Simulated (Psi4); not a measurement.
**B3LYP/6-31G(d) (Cartesian functions) run of CClF3 (SMILES FC(F)(F)Cl)**

Aim: the vertical ionisation energy of CClF3 at B3LYP/6-31G* (Cartesian functions), from 2 runs. 

The results are computed with Psi4 1.11.

7 further runs of the same task are left out: 3 that didn't finish, 4 set aside as unsound or not needed.

**Experimental background.**

From NIST CCCBDB, for the gas: dipole moment 0.5 D.

The results are compared with them further down.

## (1) The system as given

CClF3: 5 atoms, total charge 0, spin state singlet. SMILES: `FC(F)(F)Cl`. The shape is that of a PBE0-D4/def2-TZVP optimisation.

Bond lengths: F1–C2 1.322 Å, C2–F3 1.322 Å, C2–F4 1.322 Å, C2–Cl5 1.756 Å. Angles: F1–C2–F3 108.7°, F1–C2–F4 108.7°, F1–C2–Cl5 110.2°, F3–C2–F4 108.7°, F3–C2–Cl5 110.2°, F4–C2–Cl5 110.2°.

## (2) Energy and forces at B3LYP/6-31G(d) (Cartesian functions)

Input file job.json:

```json
{
  "schema_name": "qcschema_input",
  "schema_version": 1,
  "molecule": {
    "schema_name": "qcschema_molecule",
    "schema_version": 2,
    "symbols": ["F", "C", "F", "F", "Cl"],
    "geometry": [0.40383447, 0.03609377, 2.50596581, -0.0041574, -0.15590241, 0.04932185, -2.36140177, -0.89686402, -0.31577324, 1.5338907, -1.8878364, -0.88533669, 0.52213133, 2.76523624, -1.4324124],
    "molecular_charge": 0,
    "molecular_multiplicity": 1,
    "fix_symmetry": "c1",
    "fix_com": true,
    "fix_orientation": true
  },
  "driver": "gradient",
  "model": {
    "method": "b3lyp",
    "basis": "6-31G*"
  },
  "keywords": {
    "puream": false,
    "e_convergence": 1e-09,
    "d_convergence": 1e-08,
    "scf_type": "pk",
    "dft_radial_points": 99,
    "dft_spherical_points": 590,
    "scf_properties": ["QUADRUPOLE", "WIBERG_LOWDIN_INDICES", "MULLIKEN_CHARGES"]
  }
}
```

Run with:

```
psi4 --qcschema job.json -n 1 --memory 1600MB
```

stdout:

```text
[...]
  Running in c1 symmetry.
[...]
  Nuclear repulsion =  251.228625154447599
[...]
  Multiplicity = 1
[...]
  Nalpha       = 25
  Nbeta        = 25
[...]
    Number of basis functions: 79
[...]
   @RKS iter   1:  -797.73346262402640    1.08767e-02   6.38803e-03 DIIS/ADIIS
[...]
   @RKS iter  11:  -797.81611003477724   -2.27374e-13   1.39957e-09 DIIS
[...]
  @RKS Final Energy:  -797.81611003477724
   => Energetics <=
    Nuclear Repulsion Energy =            251.2286251544475988
    One-Electron Energy =               -1603.8765551765529835
    Two-Electron Energy =                 607.3589531078076789
    DFT Exchange-Correlation Energy =     -52.5271331204795757
    Empirical Dispersion Energy =           0.0000000000000000
    VV10 Nonlocal Energy =                  0.0000000000000000
    Total Energy =                       -797.8161100347772390
[...]
 Multipole Moments:
 ------------------------------------------------------------------------------------
     Multipole            Electronic (a.u.)      Nuclear  (a.u.)        Total (a.u.)
 ------------------------------------------------------------------------------------
 L = 1.  Multiply by 2.5417464519 to convert [e a0] to [Debye]
 Dipole X            :         -5.0351663            5.0381988            0.0030325
 Dipole Y            :        -21.3197598           21.3361418            0.0163820
 Dipole Z            :         12.3031381          -12.3113768           -0.0082387
 Magnitude           :                                                    0.0185861
 L = 2.  Multiply by 1.3450342976 to convert [e a0^2] to [Debye ang]
 Quadrupole XX       :       -101.6571526           77.4637543          -24.1933982
 Quadrupole XY       :        -17.5508583           17.6790464            0.1281881
[...]
  Mulliken Charges: (a.u.)
   Center  Symbol    Alpha    Beta     Spin     Total
       1     F     4.60715  4.60715  0.00000 -0.21429
       2     C     2.67781  2.67781  0.00000  0.64439
       3     F     4.60717  4.60717  0.00000 -0.21434
       4     F     4.60716  4.60716  0.00000 -0.21432
       5    CL     8.50072  8.50072  0.00000 -0.00143
   Total alpha = 25.00000, Total beta = 25.00000, Total charge =  0.00000
  Wiberg Bond Indices using Orthogonal Lowdin Orbitals:
[...]
  -Total Gradient:
     Atom            X                  Y                   Z
    ------   -----------------  -----------------  -----------------
       1       -0.002081577637    -0.001585302432    -0.011504277413
       2        0.000491237010     0.002591457182    -0.001288422566
       3        0.011208942581     0.002910410827     0.002088506667
       4       -0.007513016654     0.007663718579     0.004811674358
       5       -0.002094558230    -0.011583316997     0.005877395274
[...]
```

The result, in JSON:

```text
{
 "driver": "gradient",
 "model": {
  "method": "b3lyp",
  "basis": "6-31G*"
 },
 "success": true,
 "return_result": [-0.0020815776373580425, -0.0015853024318272478, -0.011504277413007136, 0.0004912370099717477, 0.002591457181626733, -0.0012884225656537296, 0.011208942581059256, 0.002910410827057272, 0.0020885066674849184, -0.007513016654413729, 0.007663718579217632, 0.0048116743584857985, -0.002094558230299415, -0.01158331699702661, 0.0058773952740668045],
 "properties": {
  "calcinfo_nbasis": 79,
  "calcinfo_nmo": 79,
  "calcinfo_nalpha": 25,
  "calcinfo_nbeta": 25,
  "calcinfo_natom": 5,
  "nuclear_repulsion_energy": 251.2286251544476,
  "return_energy": -797.8161100347772,
  "return_gradient": [-0.0020815776373580425, -0.0015853024318272478, -0.011504277413007136, 0.0004912370099717477, 0.002591457181626733, -0.0012884225656537296, 0.011208942581059256, 0.002910410827057272, 0.0020885066674849184, -0.007513016654413729, 0.007663718579217632, 0.0048116743584857985, -0.002094558230299415, -0.01158331699702661, 0.0058773952740668045],
  "scf_one_electron_energy": -1603.876555176553,
  "scf_two_electron_energy": 607.3589531078077,
  "scf_xc_energy": -52.527133120479576,
  "scf_dipole_moment": [0.003032515055890528, 0.016382005327102434, -0.008238690298373541],
  "scf_total_energy": -797.8161100347772,
  "scf_total_gradient": [-0.0020815776373580425, -0.0015853024318272478, -0.011504277413007136, 0.0004912370099717477, 0.002591457181626733, -0.0012884225656537296, 0.011208942581059256, 0.002910410827057272, 0.0020885066674849184, -0.007513016654413729, 0.007663718579217632, 0.0048116743584857985, -0.002094558230299415, -0.01158331699702661, 0.0058773952740668045],
  "scf_iterations": 11
 }
}
```

Wall time 17 s (1 thread of Intel Xeon Platinum 8375C at 2.90GHz (Ice Lake), shared host); peak memory 0.83 GiB.

## (3) The doublet cation, same level

Input file cclf3.in:

```
memory 1600 MB

molecule mol {
  1 2
  F      0.213700     0.019100     1.326100
  C     -0.002200    -0.082500     0.026100
  F     -1.249600    -0.474600    -0.167100
  F      0.811700    -0.999000    -0.468500
  Cl     0.276300     1.463300    -0.758000
  units angstrom
  symmetry c1
  no_reorient
  no_com
}

set globals {
  basis                6-31G*
  reference            uks
  puream               false
  e_convergence        1e-09
  d_convergence        1e-08
  scf_type             pk
  dft_radial_points    99
  dft_spherical_points 590
  maxiter              100
}

e, wfn = gradient("b3lyp", return_wfn=True)
oeprop(wfn, "MAYER_INDICES", "DIPOLE", "WIBERG_LOWDIN_INDICES")
print_variables()
```

Run with:

```
psi4 -i cclf3.in -o cclf3.out -n 1
```

cclf3.out:

```text
[...]
  Running in c1 symmetry.
[...]
  Nuclear repulsion =  251.228625177234051
[...]
  Multiplicity = 2
[...]
  Nalpha       = 25
  Nbeta        = 24
[...]
    Number of basis functions: 79
[...]
   @UKS iter   1:  -797.24563334639765    4.98706e-01   6.66371e-03 DIIS/ADIIS
[...]
   @UKS iter  51:  -797.34846659931827   -2.16005e-12   5.07367e-09 DIIS
[...]
   @S^2 Observed:                7.525478706E-01
[...]
    Orbital Energies [Eh]
    ---------------------
    Alpha Occupied:
       1A   -101.975307     2A    -25.030681     3A    -25.010490
       4A    -25.010393     5A    -10.769364     6A     -9.888809
       7A     -7.659246     8A     -7.647383     9A     -7.636842
      10A     -1.606367    11A     -1.514225    12A     -1.503433
      13A     -1.254968    14A     -0.973139    15A     -0.880959
      16A     -0.876439    17A     -0.869559    18A     -0.758837
      19A     -0.740309    20A     -0.729362    21A     -0.713887
      22A     -0.707390    23A     -0.693861    24A     -0.675037
      25A     -0.669299
    Alpha Virtual:
[...]
  @UKS Final Energy:  -797.34846659931827
   => Energetics <=
    Nuclear Repulsion Energy =            251.2286251772340506
    One-Electron Energy =               -1589.2046709975743397
    Two-Electron Energy =                 592.8135469850062691
    DFT Exchange-Correlation Energy =     -52.1859677639842516
    Empirical Dispersion Energy =           0.0000000000000000
    VV10 Nonlocal Energy =                  0.0000000000000000
    Total Energy =                       -797.3484665993182716
[...]
  -Total Gradient:
     Atom            X                  Y                   Z
    ------   -----------------  -----------------  -----------------
       1       -0.002248842169    -0.015203228487     0.010032708421
       2        0.003814762830     0.085570257476    -0.047192773940
       3        0.000499246072    -0.020518059712     0.011809582499
       4       -0.001205074027    -0.016926978380     0.006963591702
       5       -0.000849359324    -0.032923753906     0.018371787691
[...]
 Multipole Moments:
 ------------------------------------------------------------------------------------
     Multipole            Electronic (a.u.)      Nuclear  (a.u.)        Total (a.u.)
 ------------------------------------------------------------------------------------
 L = 1.  Multiply by 2.5417464519 to convert [e a0] to [Debye]
 Dipole X            :         -4.7653305            5.0381988            0.2728683
 Dipole Y            :        -19.6385410           21.3361418            1.6976008
 Dipole Z            :         11.4018533          -12.3113767           -0.9095235
 Magnitude           :                                                    1.9451320
[...]
```

It took 59 s on 1 thread of Intel Xeon Platinum 8375C at 2.90GHz (Ice Lake), shared host; peak memory 0.84 GiB.

## (4) What came out

At B3LYP/6-31G* (Cartesian functions):

```
                                          quantity          value
                       singlet CClF3: total energy  -797.81611 Eh
                      singlet CClF3: dipole moment         0.05 D
                        singlet CClF3: HOMO energy       -9.50 eV
                        singlet CClF3: LUMO energy        0.12 eV
                      singlet CClF3: HOMO–LUMO gap        9.61 eV
           singlet CClF3: largest force on an atom     0.677 eV/Å
                      doublet cation: total energy  -797.34847 Eh
doublet cation: HOMO energy (highest over α and β)      -17.96 eV
 doublet cation: LUMO energy (lowest over α and β)      -15.87 eV
                              doublet cation: ⟨S²⟩          0.753
          doublet cation: largest force on an atom     5.029 eV/Å
vertical ionisation energy (to the doublet cation)      12.725 eV
```

Removing an electron at fixed nuclei costs 12.73 eV (1228 kJ/mol). The largest force (singlet CClF3) is 0.68 eV/Å: the shape isn't a stationary point for this species at this level. The negative HOMO energy of the first species, 9.50 eV, lies 3.23 eV below that difference. At B3LYP/6-31G*: Experiment gives 0.50 D for the dipole moment (NIST CCCBDB), so the computed value is 0.45 D (91 %) too low.
